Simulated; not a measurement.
# B2H2 (singlet): one geometry, many settings

What do other methods and options give for B2H2 (singlet) at this geometry, and how long do they take?

The runs use an electronic-structure code, Gaussian basis; the settings change from run to run.

12 further runs of the same task are left out: 3 for a known fault of the program, 1 for a mislabelled method, 3 that didn't finish, 5 set aside as unsound or not needed.

## Step 1: The system

The geometry is a PBE0/def2-TZVP stationary point (not a proven minimum).

4 atoms, charge 0, spin multiplicity 1.

Atoms are counted from 1 here; the program's logs count them from 0.

Bond lengths: B1–B2 1.762 Å, B1–H3 1.199 Å, B1–H4 1.199 Å. Angles: B2–B1–H3 121.3°, B2–B1–H4 121.3°, H3–B1–H4 117.3°.

## Step 2: BCCD on UHF/def2-mTZVP

in.yaml

```yaml
crystal:
  periodic: [false, false, false]
  atoms:
    - {symbol: B, position_ang: [0.000000, 0.000000, 0.752901]}
    - {symbol: B, position_ang: [0.000000, 0.000000, -1.009563]}
    - {symbol: H, position_ang: [0.000000, 1.023985, 1.376457]}
    - {symbol: H, position_ang: [0.000000, -1.023985, 1.376457]}
basis:
  gaussian: {orbitals: def2-mTZVP}
magnetization: {spin_polarized: true, initial_magnetization: 0}
correlation: {method: bccd, electrons: valence}
accuracy: high
output: {forces: true}
```

Started as:

```
> dft run in.yaml --threads 1 --pin off --events-out ev --progress --plain --max-ram 2393MiB
```

The program printed (excerpt; [...] marks lines left out):

```text
Functional definition: HF
  name "HF"
  cite "Fock, Z. Phys. 61, 126 (1930) doi:10.1007/BF01340294"
  parent pbe
[...]
888 factors; integrals over basis functions are off by at most 3.3e-9 eV
[...]
mean field -1370.98155439 eV, -50.3826428393 hartree, gradient 2.8e-8 eV, S^2 0.827924; 19 other end points of the search recorded, 0 dependent functions left out
determinant -1370.98155439 eV, -50.3826428393 hartree, with singles and doubles -1374.80037190 eV, -50.5229817943 hartree
determinant -1370.55288644 eV, -50.3668895824 hartree, with singles and doubles -1374.52566144 eV, -50.5128863710 hartree
determinant -1369.28935717 eV, -50.3204557383 hartree, with singles and doubles -1373.25120294 eV, -50.4660508850 hartree
determinant -1367.82737308 eV, -50.2667288142 hartree, with singles and doubles -1371.84212525 eV, -50.4142682350 hartree
determinant -1367.80966312 eV, -50.2660779851 hartree, with singles and doubles -1372.39914364 eV, -50.4347382831 hartree
determinant -1370.98155439 eV, -50.3826428393 hartree, with singles and doubles -1374.80317502 eV, -50.5230848070 hartree
determinant -1370.55288644 eV, -50.3668895824 hartree, with singles and doubles -1374.56670202 eV, -50.5143945843 hartree
2 core orbitals not correlated: weight in the atoms' cores, before any rotation towards them, 1.000 or more for the frozen orbitals, at most 0.000 for the correlated occupied ones
reference -1370.98155439 eV, -50.3826428393 hartree; 4, 4 occupied and 38, 38 virtual orbitals, 888 factors
second order -2.92878767 eV of doubles, -0.00000000 eV of singles
cycle   1  -3.82169649 eV  change   -7.6e-5 eV  update   8.7e-3
[...]
cycle  37  -3.81395739 eV  change   1.5e-10 eV  update  7.3e-10
[...]
Total energy: -1374.79551178 eV, -50.5228031881 hartree
Atom 0 at     0.000000     0.000000     0.752901 Å, force    -0.000000     0.000000    -0.733489 eV/Å
Atom 1 at     0.000000     0.000000    -1.009563 Å, force     0.000000     0.000000     1.134879 eV/Å
Atom 2 at     0.000000     1.023985     1.376457 Å, force     0.000000    -0.066435    -0.200695 eV/Å
Atom 3 at     0.000000    -1.023985     1.376457 Å, force     0.000000     0.066435    -0.200695 eV/Å
Dipole moment:    -0.000000    -0.000000     0.205604 e Å
```

It took 18 s on 1 thread of Arm Neoverse V1, shared host; peak memory 0.29 GiB.

From the report: ⟨S²⟩ of the determinant 0.828 (pure singlet: 0.00); correlation -3.8140 eV; largest double amplitude 0.06. The determinant is far from a pure spin state, so its energy mixes those of several spin states (harmless only where they are near-degenerate, as at dissociation).

## Step 3: HF/STO-3G

Changes to in.yaml since step 2:

```diff
@@ -8,6 +8,5 @@
 basis:
-  gaussian: {orbitals: def2-mTZVP}
-magnetization: {spin_polarized: true, initial_magnetization: 0}
-correlation: {method: bccd, electrons: valence}
-accuracy: high
-output: {forces: true}
+  gaussian: {orbitals: STO-3G}
+magnetization: {spin_polarized: false}
+hamiltonian: {xc: hf}
+output: {forces: true, orbitals: {seedname: orbitals}}
```

The command is unchanged.

The program printed (excerpt; [...] marks lines left out):

```text
Functional definition: HF
  name "HF"
  cite "Fock, Z. Phys. 61, 126 (1930) doi:10.1007/BF01340294"
  parent pbe
[...]
153 factors; integrals over basis functions are off by at most 1.4e-4 eV
[...]
mean field -1351.69953703 eV, -49.6740417709 hartree, gradient 4.1e-6 eV, S^2 0.000000; 0 other end points of the search recorded, 0 dependent functions left out
[...]
reference -1351.69953703 eV, -49.6740417709 hartree; 6, 6 occupied and 6, 6 virtual orbitals, 153 factors
Total energy: -1351.69953703 eV, -49.6740417709 hartree
Atom 0 at     0.000000     0.000000     0.752901 Å, force     0.000000    -0.000000     1.097290 eV/Å
Atom 1 at     0.000000     0.000000    -1.009563 Å, force    -0.000000     0.000000     0.039542 eV/Å
Atom 2 at     0.000000     1.023985     1.376457 Å, force     0.000000    -1.062917    -0.568416 eV/Å
Atom 3 at     0.000000    -1.023985     1.376457 Å, force     0.000000     1.062917    -0.568416 eV/Å
Dipole moment:     0.000000     0.000000     0.207767 e Å
```

Wall time 0.09 s (1 thread of Arm Neoverse V1, shared host).

## Step 4: CCSDT on RHF/def2-mTZVP

Changes to in.yaml since step 3:

```diff
@@ -8,5 +8,6 @@
 basis:
-  gaussian: {orbitals: STO-3G}
+  gaussian: {orbitals: def2-mTZVP, fitting: {mean_field: def2-universal-jkfit}}
 magnetization: {spin_polarized: false}
-hamiltonian: {xc: hf}
-output: {forces: true, orbitals: {seedname: orbitals}}
+correlation: {method: ccsdt, electrons: outside_noble_gas}
+scf: {lower_state_search: light}
+output: {forces: true}
```

Same command.

The program printed (excerpt; [...] marks lines left out):

```text
Functional definition: HF
  name "HF"
  cite "Fock, Z. Phys. 61, 126 (1930) doi:10.1007/BF01340294"
  parent pbe
[...]
186 factors; integrals over basis functions are off by at most 4.2e-1 eV
[...]
mean field -1370.44568557 eV, -50.3629500234 hartree, gradient 1.7e-6 eV, S^2 0.000000; 4 other end points of the search recorded, 0 dependent functions left out; unrestricted orbitals would lower it
determinant -1370.44568557 eV, -50.3629500234 hartree, with singles and doubles -1374.77027515 eV, -50.5218757591 hartree
determinant -1367.55585216 eV, -50.2567506043 hartree, with singles and doubles -1372.46529288 eV, -50.4371692228 hartree
2 core orbitals not correlated: weight in the atoms' cores, before any rotation towards them, 1.000 or more for the frozen orbitals, at most 0.000 for the correlated occupied ones
reference -1370.44568557 eV, -50.3629500234 hartree; 4, 4 occupied and 38, 38 virtual orbitals, 186 factors
second order -3.28216854 eV of doubles, -0.00000000 eV of singles
cycle   1  -3.91620863 eV  change   -6.3e-1 eV  update   7.9e-2
[...]
cycle  22  -4.43197621 eV  change   -6.8e-8 eV  update   4.6e-7
[...]
Total energy: -1374.87766178 eV, -50.5258221449 hartree
Atom 0 at     0.000000     0.000000     0.752901 Å, force     0.000000     0.000000    -0.133715 eV/Å
Atom 1 at     0.000000     0.000000    -1.009563 Å, force    -0.000000    -0.000000     0.222313 eV/Å
Atom 2 at     0.000000     1.023985     1.376457 Å, force    -0.000000    -0.073660    -0.044299 eV/Å
Atom 3 at     0.000000    -1.023985     1.376457 Å, force    -0.000000     0.073660    -0.044299 eV/Å
Dipole moment:    -0.000000    -0.000000     0.378151 e Å
```

It took 18 s on 1 thread of Arm Neoverse V1, shared host.

From the report: correlation -4.4320 eV; T1 0.015; largest double amplitude 0.12.

## Step 5: CCSDT(Q) on UHF/def2-SVP

in.yaml

```yaml
crystal:
  periodic: [false, false, false]
  atoms:
    - {symbol: B, position_ang: [0.000000, 0.000000, 0.752901]}
    - {symbol: B, position_ang: [0.000000, 0.000000, -1.009563]}
    - {symbol: H, position_ang: [0.000000, 1.023985, 1.376457]}
    - {symbol: H, position_ang: [0.000000, -1.023985, 1.376457]}
basis:
  gaussian: {orbitals: def2-SVP}
magnetization: {spin_polarized: true, initial_magnetization: 0}
correlation: {method: ccsdt_q, electrons: outside_noble_gas}
accuracy: high
```

Launched as before.

The program printed (excerpt; [...] marks lines left out):

```text
Functional definition: HF
  name "HF"
  cite "Fock, Z. Phys. 61, 126 (1930) doi:10.1007/BF01340294"
  parent pbe
[...]
837 factors; integrals over basis functions are off by at most 3.4e-9 eV
[...]
mean field -1369.59603370 eV, -50.3317258931 hartree, gradient 2.9e-8 eV, S^2 0.856577; 20 other end points of the search recorded, 0 dependent functions left out
determinant -1369.59603370 eV, -50.3317258931 hartree, with singles and doubles -1373.78456637 eV, -50.4856516294 hartree
determinant -1369.20030469 eV, -50.3171831200 hartree, with singles and doubles -1373.52663187 eV, -50.4761727114 hartree
determinant -1367.92822815 eV, -50.2704351694 hartree, with singles and doubles -1372.27288883 eV, -50.4300985044 hartree
determinant -1366.52231140 eV, -50.2187686819 hartree, with singles and doubles -1370.88393502 eV, -50.3790553936 hartree
[...]
determinant -1369.20030469 eV, -50.3171831200 hartree, with singles and doubles -1373.58012314 eV, -50.4781384794 hartree
determinant -1368.99273491 eV, -50.3095550713 hartree, with singles and doubles -1373.69450902 eV, -50.4823420828 hartree
determinant -1366.18651986 eV, -50.2064285705 hartree, with singles and doubles -1371.52645844 eV, -50.4026676937 hartree
2 core orbitals not correlated: weight in the atoms' cores, before any rotation towards them, 1.000 or more for the frozen orbitals, at most 0.000 for the correlated occupied ones
reference -1369.59603370 eV, -50.3317258931 hartree; 4, 4 occupied and 32, 32 virtual orbitals, 837 factors
second order -3.19345469 eV of doubles, -0.00000000 eV of singles
cycle   1  -3.83693942 eV  change   -6.4e-1 eV  update   7.3e-2
[...]
cycle  51  -4.43037257 eV  change  -9.7e-11 eV  update  6.2e-11
perturbative correction -0.06520008 eV, -0.0023960587 hartree
WARN: the results are in doubt because among natural orbitals full CI differs from the method by +0.470 eV
Total energy: -1374.09160635 eV, -50.4969351407 hartree
In doubt: among natural orbitals full CI differs from the method by +0.470 eV
```

Run time: 31 s. Hardware: 1 thread of Arm Neoverse V1, shared host.

From the report: ⟨S²⟩ of the determinant 0.857 (pure singlet: 0.00); correlation -4.4956 eV; T1 0.106; largest double amplitude 0.58. The determinant is far from a pure spin state, so its energy mixes those of several spin states (harmless only where they are near-degenerate, as at dissociation). Mind the lines of doubt at the end of the log.

## Step 6: All runs side by side

 † marks a result that the program doubts.

| level | correlated | functions | energy (eV) | time |
| --- | --- | --- | --- | --- |
| BCCD on UHF/def2-mTZVP | valence | 44 | -1374.7955 | 18 s |
| HF/STO-3G |  | 12 | -1351.6995 | 0.09 s |
| CCSDT on RHF/def2-mTZVP | outside noble gas | 44 | -1374.8777 | 18 s |
| CCSDT(Q) on UHF/def2-SVP † | outside noble gas | 38 | -1374.0916 | 31 s |

## Step 7: What came out

| quantity | value |
| --- | --- |
| runs | 4 |
| quickest | HF/STO-3G, 0.09 s |
| slowest | CCSDT(Q) on UHF/def2-SVP †, 31 s |

In words: Total energies in different bases, with other cores or another treatment of relativity can't be set against each other. CCSDT(Q) on UHF/def2-SVP † took 339 times as long as HF/STO-3G; the jobs differ in more than the method.
